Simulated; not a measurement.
For 1T (CdI2-type) ZrS2, r²SCAN (PAW) gives:

```
Quantity                                                     Value
---------------------------------------------------------  -------
equilibrium lattice constant a                             3.691 Å
lattice parameter c                                        6.097 Å
band gap at the measured cell (atoms relaxed with PBEsol)  1.16 eV
```

### Question
What does HSE06 (PAW) give for the same quantities?

### Answer

- lattice constant a: 3.677 Å (drops by 0.4 %)
- lattice parameter c: 6.563 Å (goes up by 7.6 %)
- band gap at the measured cell (atoms relaxed with PBEsol): 1.64 eV (goes up by 0.48 eV)

For comparison: lattice constant a 3.662 Å (measured, temperature not stated, no zero-point or thermal correction; as tabulated in Björkman (2014), arXiv:1406.2436); lattice parameter c 5.805 Å (measured, temperature not stated, zero-point anharmonic expansion removed (computed with revB86b-DF2); no thermal correction; as tabulated in Björkman (2014), arXiv:1406.2436); band gap 1.7 eV (measured, temperature not stated, not corrected to a static lattice, fundamental, indirect, our sources range from 1.68 to 1.78; as tabulated in Rybak et al. (2022), arXiv:2210.12074).

Changes are worked out from the printed values.

Unless a cell is named, each level is at its own relaxed cell (r²SCAN 23.98, HSE06 25.62 Å³/atom).

Levels without +SOC have no spin–orbit coupling; where heavier elements are present it shifts gaps, mostly down, and can invert bands. Density-functional gaps are differences of (generalised) Kohn–Sham levels.

Caveats: for a layered or molecular solid the relaxed cell lies over 5 % above the published volume, where the minimum can be shallow (r²SCAN, and HSE06 still more); the cell comes from a level without a dispersion term, which matters for the spacing of layers, chains or molecules (r²SCAN, HSE06). The program's density-functional and Hartree–Fock values are scalar-relativistic unless marked +SOC, with PAW data made under PBE.
